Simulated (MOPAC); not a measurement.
Input file for MOPAC: PM6 on Cl2H2 (a complex), monomers drawn apart or pushed together.

```
PM6 1SCF PRECISE CHARGE=0 THREADS=1
Cl2H2

Cl     0.16152269 1     0.47010764 1     0.07032463 1
H     -0.60971618 1    -0.44580183 1    -0.39279105 1
Cl    -0.63691229 1    -0.89003581 1     3.19361567 1
H     -0.21737001 1    -0.24462192 1     2.16069619 1
```

The log:

```
*******************************************************************************
 **                                                                           **
 **                              MOPAC v23.2.5                                **
 **                                                                           **
 *******************************************************************************
 ** MOPAC's Digital Object Identifier: https://doi.org/10.5281/zenodo.6511958 **
 **                                                                           **
 ** Please cite the open-source release paper for use of this MOPAC version:  **
 ** J. E. Moussa and J. J. P. Stewart (2026)                                  **
 ** MOPAC: An open-source semiempirical molecular orbital program             **
 ** J. Open Source Softw., 11(119), 8025, https://doi.org/10.21105/joss.08025 **
 *******************************************************************************

                              PM6 CALCULATION RESULTS

 *******************************************************************************
 *  PM6        - The PM6 Hamiltonian to be used
 *
 *
 *
 *                 CHARGE ON SYSTEM = 0
 *
 *
 *
 *  PRECISE    - TIGHTER CRITERIA TO BE USED
 *  1SCF       - DO 1 SCF AND THEN STOP
 *  THREADS=1  - MULTI-THREADING NOT USED
 *  T=         - A TIME OF 172800.0 SECONDS REQUESTED
 *  DUMP=N     - RESTART FILE WRITTEN EVERY 7200.0 SECONDS REQUESTED
 *******************************************************************************
PM6 1SCF PRECISE CHARGE=0 THREADS=1
 Cl2H2

   ATOM   CHEMICAL          X               Y               Z
  NUMBER   SYMBOL      (ANGSTROMS)     (ANGSTROMS)     (ANGSTROMS)

     1      Cl          0.16152269  *   0.47010764  *   0.07032463  *
     2       H         -0.60971618  *  -0.44580183  *  -0.39279105  *
     3      Cl         -0.63691229  *  -0.89003581  *   3.19361567  *
     4       H         -0.21737001  *  -0.24462192  *   2.16069619  *



          CARTESIAN COORDINATES

    NO.       ATOM           X           Y           Z

     1        Cl          0.1615      0.4701      0.0703
     2         H         -0.6097     -0.4458     -0.3928
     3        Cl         -0.6369     -0.8900      3.1936
     4         H         -0.2174     -0.2446      2.1607

 General Reference for PM6:
 "Optimization of Parameters for Semiempirical Methods V: Modification of NDDO Approximations
 and Application to 70 Elements", J. J. P. Stewart, J. Mol. Mod., 13, 1173-1213 (2007)
 URL: https://link.springer.com/article/10.1007/s00894-007-0233-4

           Empirical Formula: H2 Cl2  =     4 atoms



      MOLECULAR POINT GROUP   :   Cs


      RHF CALCULATION, NO. OF DOUBLY OCCUPIED LEVELS = 8


 -------------------------------------------------------------------------------
 PM6 1SCF PRECISE CHARGE=0 THREADS=1
 Cl2H2



     1SCF WAS SPECIFIED, SO BFGS WAS NOT USED
     SCF FIELD WAS ACHIEVED


                              PM6 CALCULATION
                                                       MOPAC v23.2.5 Linux




          FINAL HEAT OF FORMATION =        -63.47211 KCAL/MOL =    -265.56729 KJ/MOL


          COSMO AREA              =         96.29 SQUARE ANGSTROMS
          COSMO VOLUME            =         76.11 CUBIC ANGSTROMS

          IONIZATION POTENTIAL    =         11.488886 EV
          HOMO LUMO ENERGIES (EV) =        -11.489  1.615
          NO. OF FILLED LEVELS    =          8
          MOLECULAR WEIGHT        =         72.9218         POINT GROUP:  Cs

          MOLECULAR DIMENSIONS (Angstroms)

            Atom       Atom       Distance
           Cl     3    H     2     3.61392
           Cl     1   Cl     3     1.23764
           Cl     1    H     4     0.00016


          SCF CALCULATIONS        =          1





   ATOM   CHEMICAL          X               Y               Z
  NUMBER   SYMBOL      (ANGSTROMS)     (ANGSTROMS)     (ANGSTROMS)

     1      Cl          0.16152269  *   0.47010764  *   0.07032463  *
     2       H         -0.60971618  *  -0.44580183  *  -0.39279105  *
     3      Cl         -0.63691229  *  -0.89003581  *   3.19361567  *
     4       H         -0.21737001  *  -0.24462192  *   2.16069619  *

                             CARTESIAN COORDINATES

   1   Cl        0.161522690     0.470107640     0.070324630
   2    H       -0.609716180    -0.445801830    -0.392791050
   3   Cl       -0.636912290    -0.890035810     3.193615670
   4    H       -0.217370010    -0.244621920     2.160696190


           Empirical Formula: H2 Cl2  =     4 atoms



      MOLECULAR POINT GROUP   :   Cs


                  EIGENVALUES
 -27.60868 -26.93905 -16.92434 -16.45761 -12.17469 -12.08617 -11.49811 -11.48889
   1.61465   2.41007  87.89135  87.91852  88.21860  88.65015  88.73080  89.58043
  89.64305  89.75946  90.33211  90.33302


              NET ATOMIC CHARGES AND DIPOLE CONTRIBUTIONS

  ATOM NO.   TYPE          CHARGE      No. of ELECS.   s-Pop       p-Pop       d-Pop
    1         Cl          -0.208963        7.2090     1.98828     5.21832     0.00236
    2          H           0.226970        0.7730     0.77303
    3         Cl          -0.250214        7.2502     1.98872     5.25958     0.00191
    4          H           0.232208        0.7678     0.76779
 DIPOLE           X         Y         Z       TOTAL
 POINT-CHG.    -0.304    -0.161    -1.927     1.957
 HYBRID        -0.026    -0.013    -0.172     0.175
 SUM           -0.330    -0.174    -2.100     2.132


          ATOMIC ORBITAL ELECTRON POPULATIONS

     Atom    s        px        py        pz      x^2-y^2     xz        z^2       yz        xy
    1 Cl   1.98828   1.72426   1.61014   1.88392   0.00007   0.00029   0.00053   0.00050   0.00097
    2  H   0.77303
    3 Cl   1.98872   1.92074   1.81292   1.52592   0.00004   0.00038   0.00048   0.00087   0.00014
    4  H   0.76779

 **********************
 *                    *
 * JOB ENDED NORMALLY *
 *                    *
 **********************




 == MOPAC DONE ==
```

The run finished.

Cost: about 0.04 core-seconds (a rough figure).
